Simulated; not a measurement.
**SiH₂ (singlet): one geometry, many settings at angle H2–Si1–H3 = 73.8°**

Aim: run SiH₂ (singlet) at one geometry under a spread of methods and options, and see what each costs and gives.

The runs use an electronic-structure code, Gaussian basis; the settings change from run to run.

9 further runs of the same task are left out: 1 for a mislabelled method, 7 that didn't finish, 1 set aside as unsound or not needed.

**1. What is computed**

The geometry derives from a PBE0/def2-TZVP stationary point (not a proven minimum). One angle is set to the value named; bond lengths are kept.

3 atoms, charge 0, spin multiplicity 1.

Atoms are counted from 1 here; the program's logs count them from 0.

Bond lengths: Si1–H2 1.526 Å, Si1–H3 1.526 Å. Angles: H2–Si1–H3 73.8°.

**2. BCCD(T) on UHF/cc-pVDZ**

The input, in.yaml:

```yaml
crystal:
  periodic: [false, false, false]
  atoms:
    - {symbol: Si, position_ang: [0.000000, -0.081700, 0.000000]}
    - {symbol: H, position_ang: [0.000000, 1.138249, -0.915963]}
    - {symbol: H, position_ang: [0.000000, 1.138249, 0.915963]}
basis:
  gaussian: {orbitals: cc-pVDZ}
magnetization: {spin_polarized: true, initial_magnetization: 0}
correlation: {method: bccd_t, electrons: all}
output: {forces: true}
```

Started as:

```console
> dft run in.yaml --threads 1 --pin off --events-out ev --progress --plain --max-ram 2393MiB
```

Log, cut to the lines that bear on the results:

```text
Functional definition: HF
  name "HF"
  cite "Fock, Z. Phys. 61, 126 (1930) doi:10.1007/BF01340294"
  parent pbe
[...]
271 factors; integrals over basis functions are off by at most 2.3e-3 eV
[...]
mean field -7891.51863651 eV, -290.0079608282 hartree, gradient 1.5e-6 eV, S^2 0.203638; 7 other end points of the search recorded, 0 dependent functions left out
determinant -7891.51863651 eV, -290.0079608282 hartree, with singles and doubles -7894.88726793 eV, -290.1317557497 hartree
determinant -7889.47452006 eV, -289.9328409342 hartree, with singles and doubles -7892.74439243 eV, -290.0530065276 hartree
determinant -7888.46768045 eV, -289.8958402613 hartree, with singles and doubles -7891.47194115 eV, -290.0062448054 hartree
reference -7891.51863651 eV, -290.0079608282 hartree; 8, 8 occupied and 20, 20 virtual orbitals, 271 factors
second order -2.50316156 eV of doubles, -0.00000000 eV of singles
cycle   1  -3.40860359 eV  change   -4.0e-2 eV  update   2.2e-2
[...]
cycle  14  -3.37568067 eV  change    1.9e-7 eV  update   1.4e-7
perturbative correction -0.07462779 eV, -0.0027425208 hartree
[...]
Total energy: -7894.96894497 eV, -290.1347573253 hartree
Atom 0 at     0.000000    -0.081700     0.000000 Å, force     0.000000     0.688313    -0.000000 eV/Å
Atom 1 at     0.000000     1.138249    -0.915963 Å, force    -0.000000    -0.344156    -0.963741 eV/Å
Atom 2 at     0.000000     1.138249     0.915963 Å, force    -0.000000    -0.344156     0.963741 eV/Å
Dipole moment:    -0.000000    -0.047872    -0.000000 e Å
```

It took 1.9 s on 1 thread of Intel Xeon 6975P-C, shared host.

From the report: ⟨S²⟩ of the determinant 0.204 (pure singlet: 0.00); correlation -3.4503 eV; largest double amplitude 0.10.

**3. MRCISD+Q(relaxed)(2,7)/cc-pVDZ**

Changes to in.yaml since step 2:

```diff
@@ -8,4 +8,2 @@
   gaussian: {orbitals: cc-pVDZ}
-magnetization: {spin_polarized: true, initial_magnetization: 0}
-correlation: {method: bccd_t, electrons: all}
-output: {forces: true}
+correlation: {method: fic_mrcisd_q_relaxed, electrons: valence, active_space: {window: {electrons: 2, orbitals: 7}}}
```

Launched as before.

Log, cut to the lines that bear on the results:

```text
Functional definition: HF
  name "HF"
  cite "Fock, Z. Phys. 61, 126 (1930) doi:10.1007/BF01340294"
  parent pbe
[...]
271 factors; integrals over basis functions are off by at most 2.3e-3 eV
[...]
mean field -7891.49445657 eV, -290.0070722320 hartree, gradient 5.5e-7 eV, S^2 0.000000; 0 other end points of the search recorded, 0 dependent functions left out; unrestricted orbitals would lower it
reference -7891.49445657 eV, -290.0070722320 hartree; 8, 8 occupied and 20, 20 virtual orbitals, 271 factors
state -7892.43053540 eV, -290.0414724946 hartree
contracted CI cycle   1: correlation 0.00000000 eV, 0.0000000000 hartree, residual 1.10e1 eV
contracted CI cycle   2: correlation -2.16174152 eV, -0.0794425355 hartree, residual 2.17e0 eV
contracted CI cycle   3: correlation -2.26997541 eV, -0.0834200577 hartree, residual 7.79e-1 eV
contracted CI cycle   4: correlation -2.28396934 eV, -0.0839343251 hartree, residual 3.48e-1 eV
contracted CI cycle   5: correlation -2.28734467 eV, -0.0840583662 hartree, residual 1.47e-1 eV
contracted CI cycle   6: correlation -2.28790104 eV, -0.0840788124 hartree, residual 4.77e-2 eV
contracted CI cycle   7: correlation -2.28795706 eV, -0.0840808710 hartree, residual 1.68e-2 eV
contracted CI cycle   8: correlation -2.28796465 eV, -0.0840811499 hartree, residual 6.85e-3 eV
contracted CI cycle   9: correlation -2.28796602 eV, -0.0840812005 hartree, residual 2.87e-3 eV
contracted CI cycle  10: correlation -2.28796624 eV, -0.0840812085 hartree, residual 1.24e-3 eV
contracted CI cycle  11: correlation -2.28796628 eV, -0.0840812099 hartree, residual 6.05e-4 eV
state -7892.43053540 eV, -290.0414724946 hartree; corrected -7894.84593430 eV, -290.1302367667 hartree
Total energy: -7894.84593430 eV, -290.1302367667 hartree
```

It took 2.1 s on 1 thread of Intel Xeon 6975P-C, shared host.

From the report: 19 determinants; active occupations 1.91, 0.06, 0.02, 0.01, 0.00, 0.00, 0.00.

**4. BCCD on RHF/def2-mTZVP**

The input, in.yaml:

```yaml
crystal:
  periodic: [false, false, false]
  atoms:
    - {symbol: Si, position_ang: [0.000000, -0.081700, 0.000000]}
    - {symbol: H, position_ang: [0.000000, 1.138249, -0.915963]}
    - {symbol: H, position_ang: [0.000000, 1.138249, 0.915963]}
basis:
  gaussian: {orbitals: def2-mTZVP, point_charges: [{charge: 1.00, position_ang: [4.369, -0.356, 0.165]}]}
magnetization: {spin_polarized: false}
correlation: {method: bccd, electrons: all}
output: {forces: true}
```

The command is unchanged.

Log, cut to the lines that bear on the results:

```text
Functional definition: HF
  name "HF"
  cite "Fock, Z. Phys. 61, 126 (1930) doi:10.1007/BF01340294"
  parent pbe
[...]
255 factors; integrals over basis functions are off by at most 5.8e-4 eV
[...]
mean field -7891.29174238 eV, -289.9996226228 hartree, gradient 3.1e-6 eV, S^2 0.000000; 1 other end points of the search recorded, 0 dependent functions left out; unrestricted orbitals would lower it
reference -7891.29174238 eV, -289.9996226228 hartree; 8, 8 occupied and 20, 20 virtual orbitals, 255 factors
second order -2.84361943 eV of doubles, -0.00000000 eV of singles
cycle   1  -3.27587225 eV  change   -4.3e-1 eV  update   6.3e-2
[...]
cycle  11  -3.51306283 eV  change   -1.1e-6 eV  update   2.8e-6
[...]
Total energy: -7894.80480521 eV, -290.1287253006 hartree
Atom 0 at     0.000000    -0.081700     0.000000 Å, force     0.040112     0.957892    -0.015742 eV/Å
Atom 1 at     0.000000     1.138249    -0.915963 Å, force    -0.054715    -0.472984    -0.920682 eV/Å
Atom 2 at     0.000000     1.138249     0.915963 Å, force    -0.036213    -0.456328     0.930627 eV/Å
Dipole moment:    -0.158743    -0.032390    -0.007194 e Å
```

Wall time 0.45 s (1 thread of Intel Xeon 6975P-C, shared host).

From the report: correlation -3.5131 eV; largest double amplitude 0.09.

**5. CCSD(T) on UHF/def2-mTZVP**

The input, in.yaml:

```yaml
crystal:
  periodic: [false, false, false]
  atoms:
    - {symbol: Si, position_ang: [0.000000, -0.081700, 0.000000]}
    - {symbol: H, position_ang: [0.000000, 1.138249, -0.915963]}
    - {symbol: H, position_ang: [0.000000, 1.138249, 0.915963]}
basis:
  gaussian: {orbitals: def2-mTZVP, point_charges: [{charge: 0.50, position_ang: [3.705, -0.917, -0.426]}]}
magnetization: {spin_polarized: true, initial_magnetization: 0}
correlation: {method: ccsd_t, electrons: all}
output: {forces: true}
```

Launched as before.

Log, cut to the lines that bear on the results:

```text
Functional definition: HF
  name "HF"
  cite "Fock, Z. Phys. 61, 126 (1930) doi:10.1007/BF01340294"
  parent pbe
[...]
255 factors; integrals over basis functions are off by at most 5.8e-4 eV
[...]
mean field -7891.34209624 eV, -290.0014730930 hartree, gradient 2.9e-6 eV, S^2 0.176522; 6 other end points of the search recorded, 0 dependent functions left out
determinant -7891.34209624 eV, -290.0014730930 hartree, with singles and doubles -7894.82721781 eV, -290.1295489484 hartree
determinant -7889.43201259 eV, -289.9312788137 hartree, with singles and doubles -7892.89250103 eV, -290.0584494182 hartree
determinant -7888.43311074 eV, -289.8945698478 hartree, with singles and doubles -7891.69575987 eV, -290.0144699915 hartree
determinant -7891.32494439 eV, -290.0008427743 hartree, with singles and doubles -7894.83612648 eV, -290.1298763361 hartree
determinant -7891.34209624 eV, -290.0014730930 hartree, with singles and doubles -7894.83262638 eV, -290.1297477096 hartree
determinant -7891.32494439 eV, -290.0008427743 hartree, with singles and doubles -7894.83606994 eV, -290.1298742583 hartree
reference -7891.32494439 eV, -290.0008427743 hartree; 8, 8 occupied and 20, 20 virtual orbitals, 255 factors
second order -2.84043473 eV of doubles, -0.00000000 eV of singles
cycle   1  -3.51112626 eV  change   -7.1e-7 eV  update   3.2e-6
[...]
cycle   3  -3.51112354 eV  change    5.5e-7 eV  update   7.1e-7
perturbative correction -0.07665702 eV, -0.0028170936 hartree
[...]
Total energy: -7894.91272496 eV, -290.1326912783 hartree
Atom 0 at     0.000000    -0.081700     0.000000 Å, force     0.068703     0.915644     0.028337 eV/Å
Atom 1 at     0.000000     1.138249    -0.915963 Å, force    -0.036817    -0.421012    -0.946230 eV/Å
Atom 2 at     0.000000     1.138249     0.915963 Å, force    -0.070740    -0.450457     0.930747 eV/Å
Dipole moment:    -0.105470    -0.020603     0.013750 e Å
```

It took 2.1 s on 1 thread of Intel Xeon 6975P-C, shared host.

From the report: ⟨S²⟩ of the determinant 0.000 (pure singlet: 0.00); correlation -3.5878 eV; T1 0.010; largest double amplitude 0.09.

**6. CCSDT on RHF/cc-pVDZ**

The input, in.yaml:

```yaml
crystal:
  periodic: [false, false, false]
  atoms:
    - {symbol: Si, position_ang: [0.000000, -0.081700, 0.000000]}
    - {symbol: H, position_ang: [0.000000, 1.138249, -0.915963]}
    - {symbol: H, position_ang: [0.000000, 1.138249, 0.915963]}
basis:
  gaussian: {orbitals: cc-pVDZ}
magnetization: {spin_polarized: false}
correlation: {method: ccsdt, electrons: all}
scf: {lower_state_search: off}
```

Launched as before.

Log, cut to the lines that bear on the results:

```text
Functional definition: HF
  name "HF"
  cite "Fock, Z. Phys. 61, 126 (1930) doi:10.1007/BF01340294"
  parent pbe
[...]
520 factors; integrals over basis functions are off by at most 1.3e-7 eV
[...]
mean field -7891.49447827 eV, -290.0070730294 hartree, gradient 7.3e-7 eV, S^2 0.000000; 0 other end points of the search recorded, 0 dependent functions left out
reference -7891.49447827 eV, -290.0070730294 hartree; 8, 8 occupied and 20, 20 virtual orbitals, 520 factors
second order -2.63717471 eV of doubles, -0.00000000 eV of singles
cycle   1  -3.15858070 eV  change   -5.2e-1 eV  update   6.7e-2
[...]
cycle  12  -3.49080911 eV  change   -1.6e-7 eV  update   9.6e-7
Total energy: -7894.98528738 eV, -290.1353578981 hartree
Checks for a lower state left out: stability, starts, cluster_reference, orbital_swaps, neighbouring_geometries, increment
```

Run time: 1.4 s. Hardware: 1 thread of Intel Xeon 6975P-C, shared host.

From the report: correlation -3.4908 eV; T1 0.009; largest double amplitude 0.11.

**7. All runs side by side**

```csv
level,correlated,functions,energy (eV),time
BCCD(T) on UHF/cc-pVDZ,all,28,-7894.9689,1.9 s
"MRCISD+Q(relaxed)(2,7)/cc-pVDZ",valence,28,-7894.8459,2.1 s
BCCD on RHF/def2-mTZVP (beside a point charge),all,28,-7894.8048,0.45 s
CCSD(T) on UHF/def2-mTZVP (beside a point charge),all,28,-7894.9127,2.1 s
CCSDT on RHF/cc-pVDZ,all,28,-7894.9853,1.4 s
```

**8. Results**

| quantity | value |
| --- | --- |
| runs | 5 |
| quickest | BCCD on RHF/def2-mTZVP (beside a point charge), 0.45 s |
| slowest | MRCISD+Q(relaxed)(2,7)/cc-pVDZ, 2.1 s |

What this shows: Total energies in different bases, with other cores or another treatment of relativity can't be set against each other. MRCISD+Q(relaxed)(2,7)/cc-pVDZ took 5 times as long as BCCD on RHF/def2-mTZVP (beside a point charge); the jobs differ in more than the method.
